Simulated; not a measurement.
# Al2H (quartet): one geometry, many settings at distance Al1–H3 = 1.583 Å

Aim: run Al2H (quartet) at one geometry under a spread of methods and options, and see what each costs and gives.

The runs use an electronic-structure code, Gaussian basis; the settings change from run to run.

19 further runs of the same task are left out: 17 that didn't finish, 2 set aside as unsound or not needed.

## 1. The geometry

The geometry derives from a PBE0/def2-TZVP stationary point (not a proven minimum). One bond is set to the value named and the two fragments are kept rigid.

3 atoms, charge 0, spin multiplicity 4.

Atoms are counted from 1 here; the program's logs count them from 0.

Bond lengths: Al1–Al2 2.360 Å, Al1–H3 1.583 Å. Angles: Al2–Al1–H3 180.0°.

## 2. CASCI(3,8)/6-31G

Contents of in.yaml:

```yaml
crystal:
  periodic: [false, false, false]
  atoms:
    - {symbol: Al, position_ang: [0.000000, 0.000000, 0.259056]}
    - {symbol: Al, position_ang: [0.000000, 0.000000, -2.101360]}
    - {symbol: H, position_ang: [0.000000, 0.000000, 1.842303]}
basis:
  gaussian: {orbitals: 6-31G}
magnetization: {spin_polarized: false, initial_magnetization: 3}
correlation: {active_space: {window: {electrons: 3, orbitals: 8}, fixed_orbitals: true, states: [{multiplicity: 4, weights: [1, 0.5, 1, 0.5]}]}}
scf: {lower_state_search: off}
```

Command:

```
$ dft run in.yaml --threads 1 --pin off --events-out ev --progress --plain --max-ram 2393MiB
```

The log of the run:

```text
Functional definition: HF
  name "HF"
  cite "Fock, Z. Phys. 61, 126 (1930) doi:10.1007/BF01340294"
  parent pbe
  exchange = exact_x
  correlation = 0
these checks for a lower state are left out or cut short: stability, starts, cluster_reference, orbital_swaps, neighbouring_geometries, increment
538 factors; integrals over basis functions are off by at most 1.0e-7 eV
mean field evaluation 1: about -13177.1537 eV, gradient 5.6e0 eV
mean field evaluation 2: about -13177.1652 eV, gradient 5.7e0 eV
mean field evaluation 4: about -13177.9802 eV, gradient 1.3e0 eV
mean field evaluation 8: about -13178.0958 eV, gradient 2.8e-1 eV
mean field -13178.09924060 eV, -484.2862146557 hartree, gradient 3.2e-6 eV, S^2 3.750000; 0 other end points of the search recorded, 0 dependent functions left out
reference -13178.09924060 eV, -484.2862146557 hartree; 15, 12 occupied and 13, 16 virtual orbitals, 538 factors
state -13178.25773586 eV, -484.2920392491 hartree
state -13175.77286057 eV, -484.2007217665 hartree
state -13175.77286057 eV, -484.2007217665 hartree
state -13175.65714986 eV, -484.1964694761 hartree
Total energy: -13176.58186722 eV, -484.2304522123 hartree
Checks for a lower state left out: stability, starts, cluster_reference, orbital_swaps, neighbouring_geometries, increment
```

Wall time 1.2 s (1 thread of Intel Xeon at 2.50GHz, shared host).

From the report: 16 determinants; active occupations (of the averaged states) 1.00, 0.66, 0.66, 0.34, 0.34, 0.00, 0.00, 0.00.

## 3. CISDT/STO-3G

Contents of in.yaml:

```yaml
crystal:
  periodic: [false, false, false]
  atoms:
    - {symbol: Al, position_ang: [0.000000, 0.000000, 0.259056]}
    - {symbol: Al, position_ang: [0.000000, 0.000000, -2.101360]}
    - {symbol: H, position_ang: [0.000000, 0.000000, 1.842303]}
basis:
  gaussian: {orbitals: STO-3G}
magnetization: {spin_polarized: false, initial_magnetization: 3}
correlation: {active_space: {ras: {orbitals: [2, 3, 4], electrons: 7, max_holes: 3, max_particles: 3}, fixed_orbitals: true}}
accuracy: high
output: {forces: true}
```

Launched as before.

The log of the run:

```text
Functional definition: HF
  name "HF"
  cite "Fock, Z. Phys. 61, 126 (1930) doi:10.1007/BF01340294"
  parent pbe
  exchange = exact_x
  correlation = 0
317 factors; integrals over basis functions are off by at most 5.2e-9 eV
mean field evaluation 1: about -13014.7980 eV, gradient 5.4e0 eV
mean field evaluation 2: about -13014.8055 eV, gradient 5.3e0 eV
mean field evaluation 4: about -13015.4044 eV, gradient 2.1e0 eV
mean field evaluation 8: about -13015.5718 eV, gradient 6.6e-1 eV
mean field evaluation 16: about -13015.6142 eV, gradient 9.2e-4 eV
mean field evaluation 32: about -13015.7529 eV, gradient 3.0e-5 eV
mean field evaluation 64: about -13015.7529 eV, gradient 3.8e-8 eV
mean field -13015.75293589 eV, -478.3200979997 hartree, gradient 3.8e-8 eV, S^2 3.750000; 3 other end points of the search recorded, 0 dependent functions left out
reference -13015.75293589 eV, -478.3200979997 hartree; 15, 12 occupied and 4, 7 virtual orbitals, 317 factors
state -13018.09044518 eV, -478.4059998817 hartree
the calculation of the forces begins
Total energy: -13018.09044518 eV, -478.4059998817 hartree
Atom 0 at     0.000000     0.000000     0.259056 Å, force     0.000000    -0.000000    -2.190920 eV/Å
Atom 1 at     0.000000     0.000000    -2.101360 Å, force     0.000000     0.000000     3.422145 eV/Å
Atom 2 at     0.000000     0.000000     1.842303 Å, force    -0.000000     0.000000    -1.231225 eV/Å
Dipole moment:     0.000000    -0.000000    -0.407319 e Å
```

It took 3.7 s on 1 thread of Intel Xeon at 2.50GHz, shared host.

From the report: 735 determinants.

## 4. NEVPT2(5,5)/6-31G

Contents of in.yaml:

```yaml
crystal:
  periodic: [false, false, false]
  atoms:
    - {symbol: Al, position_ang: [0.000000, 0.000000, 0.259056]}
    - {symbol: Al, position_ang: [0.000000, 0.000000, -2.101360]}
    - {symbol: H, position_ang: [0.000000, 0.000000, 1.842303]}
basis:
  gaussian: {orbitals: 6-31G}
magnetization: {spin_polarized: false, initial_magnetization: 3}
hamiltonian: {pseudopotentials: {relativity: scalar}}
correlation: {method: sc_nevpt2, electrons: valence, active_space: {window: {electrons: 5, orbitals: 5}}}
output: {forces: true}
```

Same command.

The log of the run:

```text
Functional definition: HF
  name "HF"
  cite "Fock, Z. Phys. 61, 126 (1930) doi:10.1007/BF01340294"
  parent pbe
  exchange = exact_x
  correlation = 0
308 factors; integrals over basis functions are off by at most 1.4e-4 eV
mean field evaluation 1: about -13198.7289 eV, gradient 5.6e0 eV
mean field evaluation 2: about -13198.7399 eV, gradient 5.6e0 eV
mean field evaluation 4: about -13199.5498 eV, gradient 1.3e0 eV
mean field evaluation 8: about -13199.6658 eV, gradient 2.9e-1 eV
mean field evaluation 16: about -13199.5210 eV, gradient 1.0e0 eV
mean field -13199.66929653 eV, -485.0788995902 hartree, gradient 2.7e-6 eV, S^2 3.750000; 2 other end points of the search recorded, 0 dependent functions left out
reference -13199.66929653 eV, -485.0788995902 hartree; 15, 12 occupied and 13, 16 virtual orbitals, 308 factors
state -13200.10930353 eV, -485.0950695493 hartree
state -13200.10930353 eV, -485.0950695493 hartree; corrected -13201.04387186 eV, -485.1294143019 hartree
state -13199.90268879 eV, -485.0874765976 hartree
state -13199.90268879 eV, -485.0874765976 hartree; corrected -13201.03882955 eV, -485.1292290006 hartree
state -13200.10930353 eV, -485.0950695493 hartree; corrected -13201.04387186 eV, -485.1294143019 hartree
the calculation of the forces begins
Total energy: -13201.04387186 eV, -485.1294143019 hartree
Relativity: scalar
Atom 0 at     0.000000     0.000000     0.259056 Å, force     0.000000     0.000000    -0.016540 eV/Å
Atom 1 at     0.000000     0.000000    -2.101360 Å, force    -0.000000    -0.000000    -0.512572 eV/Å
Atom 2 at     0.000000     0.000000     1.842303 Å, force    -0.000000     0.000000     0.529112 eV/Å
Dipole moment:    -0.000000     0.000000    -0.058937 e Å
```

It took 4.8 s on 1 thread of Intel Xeon at 2.50GHz, shared host.

From the report: 11 determinants; active occupations 1.97, 1.00, 1.00, 1.00, 0.03.

## 5. BCCD on ROHF/6-31G

Changes to in.yaml since step 4:

```diff
@@ -9,4 +9,4 @@
 magnetization: {spin_polarized: false, initial_magnetization: 3}
-hamiltonian: {pseudopotentials: {relativity: scalar}}
-correlation: {method: sc_nevpt2, electrons: valence, active_space: {window: {electrons: 5, orbitals: 5}}}
+correlation: {method: bccd, electrons: outside_noble_gas}
+scf: {lower_state_search: off}
 output: {forces: true}
```

Launched as before.

The log of the run:

```text
Functional definition: HF
  name "HF"
  cite "Fock, Z. Phys. 61, 126 (1930) doi:10.1007/BF01340294"
  parent pbe
  exchange = exact_x
  correlation = 0
these checks for a lower state are left out or cut short: starts, cluster_reference, orbital_swaps, neighbouring_geometries, increment
308 factors; integrals over basis functions are off by at most 1.4e-4 eV
mean field evaluation 1: about -13177.1543 eV, gradient 5.6e0 eV
mean field evaluation 2: about -13177.1653 eV, gradient 5.7e0 eV
mean field evaluation 4: about -13177.9802 eV, gradient 1.3e0 eV
mean field evaluation 8: about -13178.0957 eV, gradient 2.8e-1 eV
mean field -13178.09912300 eV, -484.2862103338 hartree, gradient 2.7e-6 eV, S^2 3.750000; 0 other end points of the search recorded, 0 dependent functions left out
10 core orbitals not correlated: weight in the atoms' cores, before any rotation towards them, 1.000 or more for the frozen orbitals, at most 0.000 for the correlated occupied ones
reference -13178.09912300 eV, -484.2862103338 hartree; 5, 2 occupied and 13, 16 virtual orbitals, 308 factors
second order -1.29425210 eV of doubles, -0.02384860 eV of singles
cycle   1  -1.67535622 eV  change   -3.6e-1 eV  update   7.1e-2
cycle   2  -1.86361814 eV  change   -1.9e-1 eV  update   3.8e-2
cycle   3  -1.89566788 eV  change   -3.2e-2 eV  update   2.0e-2
cycle   4  -1.89780914 eV  change   -2.1e-3 eV  update   8.6e-3
cycle   5  -1.89569709 eV  change    2.1e-3 eV  update   3.2e-3
cycle   6  -1.89506787 eV  change    6.3e-4 eV  update   8.3e-4
cycle   7  -1.89564925 eV  change   -5.8e-4 eV  update   2.6e-4
cycle   8  -1.89547417 eV  change    1.8e-4 eV  update   9.2e-5
cycle   9  -1.89543396 eV  change    4.0e-5 eV  update   3.8e-5
cycle  10  -1.89546020 eV  change   -2.6e-5 eV  update   1.3e-5
cycle  11  -1.89545958 eV  change    6.2e-7 eV  update   6.1e-6
cycle  12  -1.89545854 eV  change    1.0e-6 eV  update   3.0e-6
cycle  13  -1.89545813 eV  change    4.1e-7 eV  update   1.0e-6
cycle  14  -1.89545841 eV  change   -2.8e-7 eV  update   3.1e-7
the calculation of the forces begins
mean field evaluation 16: about -13178.0702 eV, gradient 1.8e-1 eV
Total energy: -13179.99458141 eV, -484.3558671456 hartree
Atom 0 at     0.000000     0.000000     0.259056 Å, force     0.000000     0.000000     0.346948 eV/Å
Atom 1 at     0.000000     0.000000    -2.101360 Å, force    -0.000000    -0.000000    -0.815810 eV/Å
Atom 2 at     0.000000     0.000000     1.842303 Å, force    -0.000000    -0.000000     0.468862 eV/Å
Dipole moment:     0.000000    -0.000000    -0.088374 e Å
Checks for a lower state left out: starts, cluster_reference, orbital_swaps, neighbouring_geometries, increment
```

Wall time 3 s (1 thread of Intel Xeon at 2.50GHz, shared host).

From the report: correlation -1.8955 eV; largest double amplitude 0.10.

## 6. CCSD(T) on ROHF/STO-3G

Contents of in.yaml:

```yaml
crystal:
  periodic: [false, false, false]
  atoms:
    - {symbol: Al, position_ang: [0.000000, 0.000000, 0.259056]}
    - {symbol: Al, position_ang: [0.000000, 0.000000, -2.101360]}
    - {symbol: H, position_ang: [0.000000, 0.000000, 1.842303]}
basis:
  gaussian: {orbitals: STO-3G}
magnetization: {spin_polarized: false, initial_magnetization: 3}
correlation: {method: ccsd_t, electrons: outside_noble_gas, diis_vectors: 1}
```

Same command.

The log of the run:

```text
Functional definition: HF
  name "HF"
  cite "Fock, Z. Phys. 61, 126 (1930) doi:10.1007/BF01340294"
  parent pbe
  exchange = exact_x
  correlation = 0
196 factors; integrals over basis functions are off by at most 9.1e-5 eV
mean field evaluation 1: about -13014.7994 eV, gradient 5.4e0 eV
mean field evaluation 2: about -13014.8051 eV, gradient 5.3e0 eV
mean field evaluation 4: about -13015.4034 eV, gradient 2.1e0 eV
mean field evaluation 8: about -13015.5710 eV, gradient 6.6e-1 eV
mean field evaluation 16: about -13015.6147 eV, gradient 2.4e-3 eV
mean field evaluation 32: about -13015.7529 eV, gradient 9.5e-3 eV
mean field evaluation 64: about -13015.6141 eV, gradient 3.3e-2 eV
mean field evaluation 96: about -13014.1408 eV, gradient 1.1e1 eV
mean field evaluation 128: about -13014.4153 eV, gradient 2.3e-2 eV
mean field evaluation 160: about -13006.0340 eV, gradient 7.4e-1 eV
mean field evaluation 192: about -13014.4117 eV, gradient 2.3e-1 eV
mean field evaluation 224: about -13012.2434 eV, gradient 1.5e-4 eV
mean field evaluation 256: about -13012.1980 eV, gradient 2.7e-1 eV
mean field -13015.75287376 eV, -478.3200957164 hartree, gradient 1.9e-6 eV, S^2 3.750000; 7 other end points of the search recorded, 0 dependent functions left out
mean field evaluation 288: about -13015.8825 eV, gradient 7.0e-3 eV
determinant -13015.75287376 eV, -478.3200957164 hartree, with singles and doubles -13018.06631085 eV, -478.4051129616 hartree
determinant -13015.61415433 eV, -478.3149978717 hartree, with singles and doubles -13018.06276125 eV, -478.4049825162 hartree
determinant -13014.41536666 eV, -478.2709432370 hartree, with singles and doubles -13015.78463274 eV, -478.3212628374 hartree
determinant -13015.75287376 eV, -478.3200957164 hartree, with singles and doubles -13018.06653650 eV, -478.4051212538 hartree
determinant -13015.61415433 eV, -478.3149978717 hartree, with singles and doubles -13018.06306434 eV, -478.4049936543 hartree
10 core orbitals not correlated: weight in the atoms' cores, before any rotation towards them, 0.999 or more for the frozen orbitals, at most 0.000 for the correlated occupied ones
reference -13015.61415433 eV, -478.3149978717 hartree; 5, 2 occupied and 4, 7 virtual orbitals, 196 factors
second order -1.68260984 eV of doubles, -0.02279887 eV of singles
cycle   1  -2.05025169 eV  change   -3.8e-1 eV  update   9.3e-2
cycle   2  -2.35348191 eV  change   -3.0e-1 eV  update   5.9e-2
cycle   3  -2.43204582 eV  change   -7.9e-2 eV  update   2.8e-2
cycle   4  -2.45922152 eV  change   -2.7e-2 eV  update   1.3e-2
cycle   5  -2.45563629 eV  change    3.6e-3 eV  update   4.6e-3
cycle   6  -2.45278117 eV  change    2.9e-3 eV  update   2.2e-3
cycle   7  -2.45132108 eV  change    1.5e-3 eV  update   1.2e-3
cycle   8  -2.45042625 eV  change    8.9e-4 eV  update   7.2e-4
cycle   9  -2.44980345 eV  change    6.2e-4 eV  update   4.5e-4
cycle  10  -2.44929342 eV  change    5.1e-4 eV  update   2.9e-4
cycle  11  -2.44898704 eV  change    3.1e-4 eV  update   1.7e-4
cycle  12  -2.44885048 eV  change    1.4e-4 eV  update   9.4e-5
cycle  13  -2.44882103 eV  change    2.9e-5 eV  update   5.3e-5
cycle  14  -2.44883330 eV  change   -1.2e-5 eV  update   3.3e-5
cycle  15  -2.44885735 eV  change   -2.4e-5 eV  update   2.1e-5
cycle  16  -2.44888161 eV  change   -2.4e-5 eV  update   1.3e-5
cycle  17  -2.44889774 eV  change   -1.6e-5 eV  update   8.3e-6
cycle  18  -2.44890699 eV  change   -9.2e-6 eV  update   5.0e-6
cycle  19  -2.44891067 eV  change   -3.7e-6 eV  update   3.0e-6
perturbative correction -0.05693012 eV, -0.0020921433 hartree
WARN: these amplitudes may be one of several solutions (largest doubles amplitude 0.19, level shift 0.35 eV)
Total energy: -13018.11999513 eV, -478.4070858223 hartree
```

Run time: 6 s. Hardware: 1 thread of Intel Xeon at 2.50GHz, shared host.

From the report: correlation -2.5058 eV; T1 0.070; largest double amplitude 0.19. The report flags that the cluster equations may have other roots.

## 7. BCCD on ROHF/6-31G*

Changes to in.yaml since step 6:

```diff
@@ -7,4 +7,4 @@
 basis:
-  gaussian: {orbitals: STO-3G}
+  gaussian: {orbitals: "6-31G*"}
 magnetization: {spin_polarized: false, initial_magnetization: 3}
-correlation: {method: ccsd_t, electrons: outside_noble_gas, diis_vectors: 1}
+correlation: {method: bccd, electrons: outside_noble_gas, diis_vectors: 1}
```

Same command.

The log of the run:

```text
Functional definition: HF
  name "HF"
  cite "Fock, Z. Phys. 61, 126 (1930) doi:10.1007/BF01340294"
  parent pbe
  exchange = exact_x
  correlation = 0
362 factors; integrals over basis functions are off by at most 1.2e-3 eV
mean field evaluation 1: about -13177.6735 eV, gradient 6.2e0 eV
mean field evaluation 2: about -13177.6894 eV, gradient 6.2e0 eV
mean field evaluation 4: about -13178.5194 eV, gradient 1.2e0 eV
mean field evaluation 8: about -13178.6061 eV, gradient 2.8e-1 eV
mean field evaluation 16: about -13177.6735 eV, gradient 6.2e0 eV
mean field evaluation 32: about -13178.5958 eV, gradient 5.0e-1 eV
mean field evaluation 64: about -13175.7256 eV, gradient 7.7e-2 eV
mean field evaluation 96: about -13175.2964 eV, gradient 1.6e-2 eV
mean field evaluation 128: about -13176.6054 eV, gradient 6.0e-2 eV
mean field -13178.61260283 eV, -484.3050803697 hartree, gradient 2.5e-6 eV, S^2 3.750000; 5 other end points of the search recorded, 0 dependent functions left out
determinant -13178.61260283 eV, -484.3050803697 hartree, with singles and doubles -13181.35680023 eV, -484.4059277640 hartree
determinant -13176.60555882 eV, -484.2313228624 hartree, with singles and doubles -13179.07760837 eV, -484.3221690080 hartree
determinant -13175.72551214 eV, -484.1989817435 hartree, with singles and doubles -13178.76126343 eV, -484.3105435458 hartree
determinant -13175.29637246 eV, -484.1832111513 hartree, with singles and doubles -13178.12432756 eV, -484.2871365844 hartree
10 core orbitals not correlated: weight in the atoms' cores, before any rotation towards them, 1.000 or more for the frozen orbitals, at most 0.000 for the correlated occupied ones
reference -13178.61260283 eV, -484.3050803697 hartree; 5, 2 occupied and 25, 28 virtual orbitals, 362 factors
second order -2.06883060 eV of doubles, -0.02861237 eV of singles
cycle   1  -2.74819230 eV  change   -4.0e-3 eV  update   9.6e-3
cycle   2  -2.74402257 eV  change    4.2e-3 eV  update   4.6e-3
cycle   3  -2.74236105 eV  change    1.7e-3 eV  update   2.9e-3
cycle   4  -2.74309336 eV  change   -7.3e-4 eV  update   1.5e-3
cycle   5  -2.74351684 eV  change   -4.2e-4 eV  update   6.5e-4
cycle   6  -2.74386716 eV  change   -3.5e-4 eV  update   2.8e-4
cycle   7  -2.74396557 eV  change   -9.8e-5 eV  update   1.3e-4
cycle   8  -2.74402355 eV  change   -5.8e-5 eV  update   6.2e-5
cycle   9  -2.74403401 eV  change   -1.0e-5 eV  update   3.3e-5
cycle  10  -2.74404237 eV  change   -8.4e-6 eV  update   1.7e-5
cycle  11  -2.74404330 eV  change   -9.2e-7 eV  update   9.3e-6
cycle  12  -2.74404457 eV  change   -1.3e-6 eV  update   4.7e-6
Total energy: -13181.35664740 eV, -484.4059221476 hartree
```

It took 8.5 s on 1 thread of Intel Xeon at 2.50GHz, shared host.

From the report: correlation -2.7440 eV; largest double amplitude 0.08.

## 8. HF/6-31++G**

Changes to in.yaml since step 7:

```diff
@@ -7,4 +7,5 @@
 basis:
-  gaussian: {orbitals: "6-31G*"}
+  gaussian: {orbitals: "6-31++G**"}
 magnetization: {spin_polarized: false, initial_magnetization: 3}
-correlation: {method: bccd, electrons: outside_noble_gas, diis_vectors: 1}
+hamiltonian: {xc: hf}
+output: {forces: true, orbitals: {seedname: orbitals}}
```

Same command.

The log of the run:

```text
Functional definition: HF
  name "HF"
  cite "Fock, Z. Phys. 61, 126 (1930) doi:10.1007/BF01340294"
  parent pbe
  exchange = exact_x
  correlation = 0
419 factors; integrals over basis functions are off by at most 1.4e-3 eV
mean field evaluation 1: about -13177.5454 eV, gradient 6.3e0 eV
mean field evaluation 2: about -13177.5704 eV, gradient 6.4e0 eV
mean field evaluation 4: about -13178.5356 eV, gradient 1.5e0 eV
mean field evaluation 8: about -13178.6430 eV, gradient 3.2e-1 eV
mean field evaluation 16: about -13148.5835 eV, gradient 8.9e1 eV
mean field evaluation 32: about -13171.0137 eV, gradient 9.7e0 eV
mean field -13178.65247514 eV, -484.3065456499 hartree, gradient 2.9e-5 eV, S^2 3.750000; 0 other end points of the search recorded, 0 dependent functions left out
the calculation of the forces begins
reference -13178.65247514 eV, -484.3065456499 hartree; 15, 12 occupied and 37, 40 virtual orbitals, 419 factors
Total energy: -13178.65247514 eV, -484.3065456499 hartree
Atom 0 at     0.000000     0.000000     0.259056 Å, force    -0.000000    -0.000000    -0.146585 eV/Å
Atom 1 at     0.000000     0.000000    -2.101360 Å, force     0.000000     0.000000     0.277336 eV/Å
Atom 2 at     0.000000     0.000000     1.842303 Å, force     0.000000     0.000000    -0.130751 eV/Å
Dipole moment:    -0.000000     0.000000     0.050561 e Å
```

It took 3.8 s on 1 thread of Intel Xeon at 2.50GHz, shared host.

[end of part 1 of 2]
